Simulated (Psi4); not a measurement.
**C4H6 (SMILES C=C1CC1): SVWN5/def2-SVP**

Aim: the energy change on altering one bond length of C4H6 at SVWN5/def2-SVP, from 2 runs. 

The calculation is run with Psi4 1.11.

1 further run of the same task is left out (set aside as unsound or not needed).

**The experiment to reproduce.**

From NIST CCCBDB, for the gas: dipole moment 0.4 D.

How close the calculation comes is told below.

### 1 The molecule

C4H6 has 10 atoms, charge 0, and is taken as a singlet. As SMILES, `C=C1CC1`. The coordinates come from a PBE0-D4/def2-TZVP relaxation.

Bond lengths: C1–C2 1.314 Å, C2–C3 1.458 Å, C2–C4 1.458 Å, C3–C4 1.528 Å, C1–H5 1.085 Å, C1–H6 1.085 Å, C3–H7 1.085 Å, C3–H8 1.085 Å, C4–H9 1.085 Å, C4–H10 1.085 Å. Some angles: C1–C2–C3 148.4°, C1–C2–C4 148.4°, C3–C2–C4 63.2°, C2–C3–C4 58.4°, C2–C4–C3 58.4°, C2–C1–H5 121.2°, C2–C1–H6 121.2°, C2–C3–H7 118.7°, C2–C3–H8 118.7°, C4–C3–H7 117.7°.

### 2 The energy at SVWN5/def2-SVP

The input, job.dat:

```
memory 2200 mb

molecule {
  0 1
  C
  C 1 1.314463
  C 2 1.458028 1 148.38186
  C 2 1.457992 1 148.42113 3 -179.97703
  H 1 1.084787 2 121.23259 4 -179.99495
  H 1 1.084785 5 117.52188 2 -179.99236
  H 3 1.085266 2 118.69947 1 -73.37819
  H 3 1.085277 7 114.39593 2 -148.15507
  H 4 1.085275 2 118.69993 1 -73.4053
  H 4 1.085274 9 114.39247 2 -148.15121
  symmetry c1
}

set {
  basis                def2-SVP
  reference            rks
  puream               true
  e_convergence        1e-09
  d_convergence        1e-08
  scf_type             pk
  dft_radial_points    99
  dft_spherical_points 590
}

E, wfn = energy('scf', dft_functional={"name": "SVWN5", "x_functionals": {"LDA_X": {}}, "c_functionals": {"LDA_C_VWN": {}}}, return_wfn=True)
oeprop(wfn, 'MULLIKEN_CHARGES', 'WIBERG_LOWDIN_INDICES', 'QUADRUPOLE')
```

The run is started by

```console
$ psi4 -i job.dat -o job.out -n 1
```

job.out:

```text
[...]
  Running in c1 symmetry.
[...]
  Nuclear repulsion =  109.841319143534506
[...]
  Multiplicity = 1
[...]
  Nalpha       = 15
  Nbeta        = 15
[...]
    Number of basis functions: 86
[...]
   @RKS iter   1:  -153.86275235673460    2.39038e-01   1.07706e-02 ADIIS/DIIS
[...]
   @RKS iter  11:  -154.38062076811519   -9.94760e-13   5.05040e-09 DIIS
[...]
    Orbital Energies [Eh]
    ---------------------
    Doubly Occupied:
       1A     -9.797957     2A     -9.792700     3A     -9.792516
       4A     -9.777219     5A     -0.784972     6A     -0.637106
       7A     -0.537429     8A     -0.474188     9A     -0.433568
      10A     -0.416432    11A     -0.383964    12A     -0.324413
      13A     -0.277681    14A     -0.256304    15A     -0.232194
[...]
  @RKS Final Energy:  -154.38062076811519
   => Energetics <=
    Nuclear Repulsion Energy =            109.8413191435345055
    One-Electron Energy =                -425.2940894051757823
    Two-Electron Energy =                 183.4483683301453709
    DFT Exchange-Correlation Energy =     -22.3762188366192980
    Empirical Dispersion Energy =           0.0000000000000000
    VV10 Nonlocal Energy =                  0.0000000000000000
    Total Energy =                       -154.3806207681151932
[...]
 Multipole Moments:
 ------------------------------------------------------------------------------------
     Multipole            Electronic (a.u.)      Nuclear  (a.u.)        Total (a.u.)
 ------------------------------------------------------------------------------------
 L = 1.  Multiply by 2.5417464519 to convert [e a0] to [Debye]
 Dipole X            :          0.0002446           -0.0003255           -0.0000809
 Dipole Y            :          0.0006945           -0.0007444           -0.0000499
 Dipole Z            :         -0.3807182            0.5534917            0.1727735
 Magnitude           :                                                    0.1727736
 L = 2.  Multiply by 1.3450342976 to convert [e a0^2] to [Debye ang]
 Quadrupole XX       :        -30.5648982           11.8864387          -18.6784596
 Quadrupole XY       :          0.0093606           -0.0097319           -0.0003714
[...]
  Mulliken Charges: (a.u.)
   Center  Symbol    Alpha    Beta     Spin     Total
       1     C     3.06288  3.06288  0.00000 -0.12576
       2     C     3.02651  3.02651  0.00000 -0.05303
       3     C     3.06185  3.06185  0.00000 -0.12369
       4     C     3.06184  3.06184  0.00000 -0.12368
       5     H     0.47693  0.47693  0.00000  0.04614
       6     H     0.47693  0.47693  0.00000  0.04614
       7     H     0.45827  0.45827  0.00000  0.08347
       8     H     0.45827  0.45827  0.00000  0.08347
       9     H     0.45826  0.45826  0.00000  0.08347
      10     H     0.45826  0.45826  0.00000  0.08347
[...]
```

Wall time 8.4 s (1 thread of Intel Xeon 6975P-C (Granite Rapids), shared host); peak memory 0.65 GiB.

### 3 The distorted shape: energy and forces at SVWN5/def2-SVP

The input, input.in:

```
memory 2200 MB

molecule {
  0 1
  C
  C 1 r2
  C 2 r3 1 a3
  C 2 r4 1 a4 3 d4
  H 1 r5 2 a5 4 d5
  H 1 r6 5 a6 2 d6
  H 3 r7 2 a7 1 d7
  H 3 r8 7 a8 2 d8
  H 4 r9 2 a9 1 d9
  H 4 r10 9 a10 2 d10

  r2 = 1.314463
  r3 = 1.458028
  a3 = 148.38186
  r4 = 1.457992
  a4 = 148.42113
  d4 = -179.97703
  r5 = 1.084787
  a5 = 121.23259
  d5 = -179.99495
  r6 = 1.084785
  a6 = 117.52188
  d6 = -179.99236
  r7 = 1.4108
  a7 = 118.69945
  d7 = -73.3782
  r8 = 1.085277
  a8 = 114.39596
  d8 = -148.15507
  r9 = 1.085275
  a9 = 118.69993
  d9 = -73.4053
  r10 = 1.085274
  a10 = 114.39247
  d10 = -148.15121
  symmetry c1
  no_reorient
  no_com
}

set {
  basis def2-SVP
  puream true
  e_convergence 1e-09
  d_convergence 1e-08
  scf_type pk
  dft_radial_points 99
  dft_spherical_points 590
}

energy_value, wavefunction = gradient('scf', dft_functional={"name": "SVWN5", "x_functionals": {"LDA_X": {}}, "c_functionals": {"LDA_C_VWN": {}}}, return_wfn=True)
oeprop(wavefunction, 'QUADRUPOLE', 'LOWDIN_CHARGES', 'WIBERG_LOWDIN_INDICES')
print_variables()
```

The run is started by

```console
$ psi4 -i input.in -o input.out -n 1
```

input.out (excerpt; [...] marks lines left out):

```text
[...]
  Running in c1 symmetry.
[...]
  Nuclear repulsion =  108.714683600712178
[...]
  Multiplicity = 1
[...]
  Nalpha       = 15
  Nbeta        = 15
[...]
    Number of basis functions: 86
[...]
   @RKS iter   1:  -153.79080861853512    2.27243e-01   1.10372e-02 ADIIS/DIIS
[...]
   @RKS iter  12:  -154.34857799331033   -1.50635e-11   7.92949e-09 DIIS
[...]
    Orbital Energies [Eh]
    ---------------------
    Doubly Occupied:
       1A     -9.815522     2A     -9.800001     3A     -9.794683
       4A     -9.779539     5A     -0.785031     6A     -0.638701
       7A     -0.528356     8A     -0.468155     9A     -0.424692
      10A     -0.412648    11A     -0.384270    12A     -0.308210
      13A     -0.277816    14A     -0.256544    15A     -0.232865
[...]
  @RKS Final Energy:  -154.34857799331033
   => Energetics <=
    Nuclear Repulsion Energy =            108.7146836007121777
    One-Electron Energy =                -423.0609606169615518
    Two-Electron Energy =                 182.2846636325016902
    DFT Exchange-Correlation Energy =     -22.2869646095626592
    Empirical Dispersion Energy =           0.0000000000000000
    VV10 Nonlocal Energy =                  0.0000000000000000
    Total Energy =                       -154.3485779933103288
[...]
  -Total Gradient:
     Atom            X                  Y                   Z
    ------   -----------------  -----------------  -----------------
       1       -0.000357851882    -0.000128356594     0.002074371836
       2        0.002933713919     0.004647346650    -0.015882676799
       3        0.075960055323     0.021930511167    -0.013524380536
       4        0.002152434082     0.015865609558     0.005075424845
       5        0.000500025196     0.011584431853     0.006607808137
       6       -0.000449153925    -0.011583328936     0.006714873457
       7       -0.071852045203    -0.038153259082     0.023035492955
       8       -0.008417436655     0.010105396621    -0.005783780996
       9       -0.011839012043    -0.006905994642    -0.004758143606
      10        0.011369153304    -0.007362334182    -0.003558729191
[...]
 Multipole Moments:
[...]
```

Run time: 11 s. Hardware: 1 thread of Intel Xeon 6975P-C (Granite Rapids), shared host; peak memory 0.64 GiB.

### 4 Outcome

At SVWN5/def2-SVP:

| quantity | value |
| --- | --- |
| first shape: total energy | -154.38062 Eh |
| first shape: dipole moment | 0.44 D |
| first shape: HOMO energy | -6.32 eV |
| first shape: LUMO energy | -0.84 eV |
| first shape: HOMO–LUMO gap | 5.48 eV |
| distorted shape: total energy | -154.34858 Eh |
| distorted shape: dipole moment | 0.36 D |
| distorted shape: HOMO energy | -6.34 eV |
| distorted shape: LUMO energy | -1.24 eV |
| distorted shape: HOMO–LUMO gap | 5.10 eV |
| distorted shape: largest force on an atom | 4.348 eV/Å |
| energy change with the C3–H7 bond stretched from 1.085 to 1.411 Å | 0.872 eV |

**Reading.** With the C3–H7 bond stretched from 1.085 to 1.411 Å the energy rises by 0.87 eV (84.1 kJ/mol). The first shape isn't relaxed at this level, so the change isn't measured from a minimum. Experiment gives 0.40 D for the dipole moment (NIST CCCBDB), so the computed value is 0.04 D (10 %) too high.
